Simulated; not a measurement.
## Property card for Re

Re:
```yaml
crystal:
  lattice:
    - [2.75743, 0.00000, 0.00000]
    - [-1.37871, 2.38800, 0.00000]
    - [0.00000, 0.00000, 4.45392]
  atoms:
    - { symbol: Re, position: [0.33333, 0.66667, 0.75000] }
    - { symbol: Re, position: [0.66667, 0.33333, 0.25000] }
```

Space group P6_3/mmc (No. 194), hcp (Mg type); conventional cell a = b = 2.757 Å, c = 4.454 Å, α = β = 90.00°, γ = 120.00°.

Method: PBE+D3(BJ) in a plane-wave PAW code. Structure relaxed to zero pressure with the same functional. Other levels are named where they apply.

Cell and energy:

```yaml
volume_per_atom: 14.66 Å³
density: 21.09 g/cm³
```

Electronic structure:

```yaml
electronic_character: metallic (no gap)
Density of states at the Fermi level: 0.76 states/eV per atom (mean over ±0.08 eV)
```

Mechanics:

```yaml
Bulk modulus (Birch–Murnaghan fit): 382 GPa
Pressure derivative B′: 4.4
Elastic constants (relaxed ions, GPa): C11 = 635, C12 = 282, C13 = 228, C33 = 696, C44 = 171
mechanical_stability: stable (all eigenvalues of C positive)
hill_bulk_and_shear_moduli: 382 and 184 GPa
Young's modulus: 476 GPa
Poisson's ratio: 0.29
debye_temperature_from_the_elastic_constants: 401 K
```

Measured values beside these (the calculation is for a static lattice, so differences also hold thermal and zero-point effects unless the basis says static lattice):

| quantity | measured | PBE+D3(BJ) | basis and source |
|---|---|---|---|
| V (Å³/atom) | 14.62 | 14.66 | static lattice; 0 K; as given in K. Lejaeghere, V. Van Speybroeck, G. Van Oost et al., Critical reviews in solid state and materials sciences (2013), arXiv:1204.2733 |
| B₀ (GPa) | 369 | 382 | static lattice; 0 K; zero-point energy and finite temperature contributions removed; as given in Vázquez-Parga, Fernández-Martínez, Viñes, J. Chem. Theory Comput. (2023), doi:10.1021/acs.jctc.3c00612 |
| C11 (GPa) | 616 | 635 | temperature not stated; as given in Michael J. Mehl, Dimitrios A. Papaconstantopoulos, Physical review. B, Condensed matter (1996), arXiv:mtrl-th/9602003 |
| C12 (GPa) | 273 | 282 | temperature not stated; as given in Michael J. Mehl, Dimitrios A. Papaconstantopoulos, Physical review. B, Condensed matter (1996), arXiv:mtrl-th/9602003 |
| C13 (GPa) | 206 | 228 | temperature not stated; as given in Michael J. Mehl, Dimitrios A. Papaconstantopoulos, Physical review. B, Condensed matter (1996), arXiv:mtrl-th/9602003 |
| C33 (GPa) | 683 | 696 | temperature not stated; as given in Michael J. Mehl, Dimitrios A. Papaconstantopoulos, Physical review. B, Condensed matter (1996), arXiv:mtrl-th/9602003 |
| C44 (GPa) | 161 | 171 | temperature not stated; as given in Michael J. Mehl, Dimitrios A. Papaconstantopoulos, Physical review. B, Condensed matter (1996), arXiv:mtrl-th/9602003 |

The PBE+D3(BJ) relaxation kept the symmetry of its start. The run is not spin-polarised. The pairwise dispersion correction was not fitted to metals. As this level gives no gap, shear constants depend on the k-mesh and smearing (Fermi–Dirac, 0.1 eV here). Axis ratios of metals converge slowly with the k-mesh, so a and c are less sure than the volume. Scalar-relativistic: spin–orbit coupling is off unless named, which matters more the heavier the elements.

Potentials: the later of the program's two PAW sets.
